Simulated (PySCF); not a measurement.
# CS (carbon monosulfide): M06-L/cc-pVTZ

What is the vertical ionisation energy of CS (carbon monosulfide) at M06-L/cc-pVTZ? 

Program for the calculation: PySCF 2.14.0.

5 further runs of the same task are left out: 5 set aside as unsound or not needed.

**The experiment to reproduce.**

NIST CCCBDB quotes, for the gas: dipole moment 1.98 D.

The runs below are set against these values where they give the same quantity.

**1. Starting point**

CS: 2 atoms, total charge 0, spin state singlet. SMILES: `[C-]#[S+]`. The bond length is the measured one.

Bond lengths: C1–S2 1.535 Å.

**2. A single-point energy at M06-L/cc-pVTZ**

File job.py:

```python
from pyscf import gto, dft

mol = gto.Mole()
mol.atom = '''
C    0.000000   0.000000   0.000000
S    0.000000   0.000000   1.534941
'''
mol.verbose = 4
mol.max_memory = 1860
mol.basis = 'cc-pvtz'
mol.build()

myscf = dft.RKS(mol, xc='m06-l')
myscf.conv_tol = 1e-10
myscf.grids.level = 5
myscf.kernel()
if not myscf.converged:
    myscf = myscf.newton().run(myscf.mo_coeff, myscf.mo_occ)

e_tot = myscf.e_tot
print(f'total energy: {e_tot:.8f} hartree')
```

The run is started by

```bash
$ OMP_NUM_THREADS=1 python job.py
```

The log of the run:

```text
PySCF version 2.14.0

[INPUT] num. atoms = 2
[INPUT] num. electrons = 22
[INPUT] charge = 0
[INPUT] spin (= nelec alpha-beta = 2S) = 0
[INPUT] symmetry False subgroup None
[INPUT] Mole.unit = angstrom
[INPUT] Symbol           X                Y                Z      unit          X                Y                Z       unit  Magmom
[INPUT]  1 C      0.000000000000   0.000000000000   0.000000000000 AA    0.000000000000   0.000000000000   0.000000000000 Bohr   0.0
[INPUT]  2 S      0.000000000000   0.000000000000   1.534941000000 AA    0.000000000000   0.000000000000   2.900618107366 Bohr   0.0

nuclear repulsion = 33.0963940948349
number of shells = 18
number of NR pGTOs = 101
number of NR cGTOs = 64
basis = cc-pvtz
ecp = {}

******** <class 'pyscf.dft.rks.RKS'> ********
method = RKS
initial guess = minao
damping factor = 0
level_shift factor = 0
DIIS = <class 'pyscf.scf.diis.CDIIS'>
diis_start_cycle = 1
diis_space = 8
diis_damp = 0
SCF conv_tol = 1e-10
SCF conv_tol_grad = None
SCF max_cycles = 50
direct_scf = True
direct_scf_tol = 1e-13
XC library pyscf.dft.libxc version 7.0.0
    S. Lehtola, C. Steigemann, M. J.T. Oliveira, and M. A.L. Marques.,  SoftwareX 7, 1–5 (2018)
XC functionals = m06-l
    Y. Zhao and D. G. Truhlar.,  Theor. Chem. Acc. 120, 215 (2008)
radial grids:
    Treutler-Ahlrichs [JCP 102, 346 (1995); DOI:10.1063/1.469408] (M4) radial grids

becke partition: Becke, JCP 88, 2547 (1988); DOI:10.1063/1.454033
pruning grids: <function nwchem_prune>
grids dens level: 5
symmetrized grids: False
atomic radii adjust function: <function treutler_atomic_radii_adjust>
small_rho_cutoff = 0
Set gradient conv threshold to 1e-05
Initial guess from minao.
tot grids = 86032
init E= -436.358504761503
  HOMO = -0.306079785229172  LUMO = -0.125085217795043  gap/eV = 4.92511
cycle= 1 E= -436.218271313945  delta_E= 0.14  |g|= 0.192  |ddm|= 1.45
  HOMO = -0.233972086610639  LUMO = -0.0861232743376422  gap/eV = 4.02317
cycle= 2 E= -436.148786841449  delta_E= 0.0695  |g|= 0.498  |ddm|= 0.461
  HOMO = -0.273236933260191  LUMO = -0.109082057204724  gap/eV = 4.46688
cycle= 3 E= -436.227783122617  delta_E= -0.079  |g|= 0.0821  |ddm|= 0.387
  HOMO = -0.275857726042846  LUMO = -0.113105828791968  gap/eV = 4.42870
cycle= 4 E= -436.229588261436  delta_E= -0.00181  |g|= 0.0135  |ddm|= 0.0566
  HOMO = -0.276421537552264  LUMO = -0.112594974622531  gap/eV = 4.45795
cycle= 5 E= -436.229636705017  delta_E= -4.84e-05  |g|= 0.00167  |ddm|= 0.0266
  HOMO = -0.276211026451905  LUMO = -0.112598368574175  gap/eV = 4.45213
cycle= 6 E= -436.229637658998  delta_E= -9.54e-07  |g|= 0.000581  |ddm|= 0.00723
  HOMO = -0.276287444000554  LUMO = -0.112625689475877  gap/eV = 4.45346
cycle= 7 E= -436.229637766345  delta_E= -1.07e-07  |g|= 5.21e-05  |ddm|= 0.00186
  HOMO = -0.276275872209417  LUMO = -0.112613321234755  gap/eV = 4.45348
cycle= 8 E= -436.229637767045  delta_E= -7e-10  |g|= 1.19e-05  |ddm|= 0.000374
  HOMO = -0.276277865760438  LUMO = -0.112615348174864  gap/eV = 4.45348
cycle= 9 E= -436.229637767097  delta_E= -5.24e-11  |g|= 2.24e-06  |ddm|= 8.85e-05
  HOMO = -0.276277192352723  LUMO = -0.112614707026839  gap/eV = 4.45348
Extra cycle  E= -436.229637767097  delta_E= 3.41e-13  |g|= 1.54e-06  |ddm|= 9.73e-06
converged SCF energy = -436.229637767097
total energy: -436.22963777 hartree
```

It took 7.2 s on 1 thread of Arm Neoverse V1, shared host; peak memory 0.33 GiB.

**3. The doublet cation at the same level**

File run.py:

```python
from pyscf import gto, dft

mol = gto.M(
    atom='''
C      0.000000     0.000000     0.000000
S      0.000000     0.000000     2.900618
''',
    unit='bohr',
    max_memory=1860,
    charge=1,
    spin=1,
    basis='cc-pvtz',
    verbose=4,
)

ks = dft.UKS(mol)
ks.xc = 'm06-l'
ks.conv_tol = 1e-10
ks.grids.level = 5
ks.kernel()
if not ks.converged:
    ks = ks.newton().run(ks.mo_coeff, ks.mo_occ)

energy = ks.e_tot
print(f'total energy: {energy:.8f} hartree')
```

The run is started by

```bash
$ OMP_NUM_THREADS=1 python run.py
```

The log of the run:

```text
PySCF version 2.14.0

[INPUT] num. atoms = 2
[INPUT] num. electrons = 21
[INPUT] charge = 1
[INPUT] spin (= nelec alpha-beta = 2S) = 1
[INPUT] symmetry False subgroup None
[INPUT] Mole.unit = bohr
[INPUT] Symbol           X                Y                Z      unit          X                Y                Z       unit  Magmom
[INPUT]  1 C      0.000000000000   0.000000000000   0.000000000000 AA    0.000000000000   0.000000000000   0.000000000000 Bohr   0.0
[INPUT]  2 S      0.000000000000   0.000000000000   1.534940943184 AA    0.000000000000   0.000000000000   2.900618000000 Bohr   0.0

nuclear repulsion = 33.0963953198939
number of shells = 18
number of NR pGTOs = 101
number of NR cGTOs = 64
basis = cc-pvtz
ecp = {}

******** <class 'pyscf.dft.uks.UKS'> ********
method = UKS
initial guess = minao
damping factor = 0
level_shift factor = 0
DIIS = <class 'pyscf.scf.diis.CDIIS'>
diis_start_cycle = 1
diis_space = 8
diis_damp = 0
SCF conv_tol = 1e-10
SCF conv_tol_grad = None
SCF max_cycles = 50
direct_scf = True
direct_scf_tol = 1e-13
number electrons alpha = 11  beta = 10
XC library pyscf.dft.libxc version 7.0.0
    S. Lehtola, C. Steigemann, M. J.T. Oliveira, and M. A.L. Marques.,  SoftwareX 7, 1–5 (2018)
XC functionals = m06-l
    Y. Zhao and D. G. Truhlar.,  Theor. Chem. Acc. 120, 215 (2008)
radial grids:
    Treutler-Ahlrichs [JCP 102, 346 (1995); DOI:10.1063/1.469408] (M4) radial grids

becke partition: Becke, JCP 88, 2547 (1988); DOI:10.1063/1.454033
pruning grids: <function nwchem_prune>
grids dens level: 5
symmetrized grids: False
atomic radii adjust function: <function treutler_atomic_radii_adjust>
small_rho_cutoff = 0
Set gradient conv threshold to 1e-05
tot grids = 86032
init E= -436.358504834903
[... the frontier-level lines of each cycle are left out ...]

cycle= 1 E= -435.780385360766  delta_E= 0.578  |g|= 0.225  |ddm|= 1.04
cycle= 2 E= -435.645646833003  delta_E= 0.135  |g|= 0.569  |ddm|= 0.521
cycle= 3 E= -435.797685601838  delta_E= -0.152  |g|= 0.202  |ddm|= 0.396
cycle= 4 E= -435.820994108309  delta_E= -0.0233  |g|= 0.028  |ddm|= 0.129
cycle= 5 E= -435.821917978826  delta_E= -0.000924  |g|= 0.0108  |ddm|= 0.0455
cycle= 6 E= -435.822093594138  delta_E= -0.000176  |g|= 0.00627  |ddm|= 0.0153
cycle= 7 E= -435.822260976385  delta_E= -0.000167  |g|= 0.00407  |ddm|= 0.0225
cycle= 8 E= -435.822333955632  delta_E= -7.3e-05  |g|= 0.00167  |ddm|= 0.0192
cycle= 9 E= -435.822343391702  delta_E= -9.44e-06  |g|= 0.000443  |ddm|= 0.00936
cycle= 10 E= -435.822343501477  delta_E= -1.1e-07  |g|= 7.12e-05  |ddm|= 0.00039
cycle= 11 E= -435.82234350458  delta_E= -3.1e-09  |g|= 1.43e-05  |ddm|= 8.35e-05
cycle= 12 E= -435.822343504713  delta_E= -1.33e-10  |g|= 2.92e-06  |ddm|= 1.85e-05
cycle= 13 E= -435.822343504717  delta_E= -4.66e-12  |g|= 9.21e-07  |ddm|= 3.68e-06
Extra cycle  E= -435.822343504712  delta_E= 5.91e-12  |g|= 3.32e-06  |ddm|= 2.32e-06
converged SCF energy = -435.822343504712  <S^2> = 0.82284683  2S+1 = 2.0715664
total energy: -435.82234350 hartree
```

Run time: 17 s. Hardware: 1 thread of Arm Neoverse V1, shared host; peak memory 0.34 GiB.

**4. Summary of results**

Level: M06-L/cc-pVTZ.

| quantity | value |
| --- | --- |
| singlet CS: total energy | -436.22964 Eh |
| singlet CS: dipole moment | 1.89 D |
| singlet CS: HOMO energy | -7.52 eV |
| singlet CS: LUMO energy | -3.06 eV |
| singlet CS: HOMO–LUMO gap | 4.45 eV |
| doublet cation: total energy | -435.82234 Eh |
| doublet cation: HOMO energy (highest over α and β) | -17.13 eV |
| doublet cation: LUMO energy (lowest over α and β) | -13.65 eV |
| doublet cation: ⟨S²⟩ | 0.823 |
| vertical ionisation energy (to the doublet cation) | 11.083 eV |

The vertical ionisation energy comes to 11.08 eV (1069 kJ/mol). The negative HOMO energy of the first species, 7.52 eV, lies 3.57 eV below that difference. At M06-L/cc-pVTZ: Experiment gives 1.98 D for the dipole moment (NIST CCCBDB), so the computed value is 0.09 D (4 %) too low.
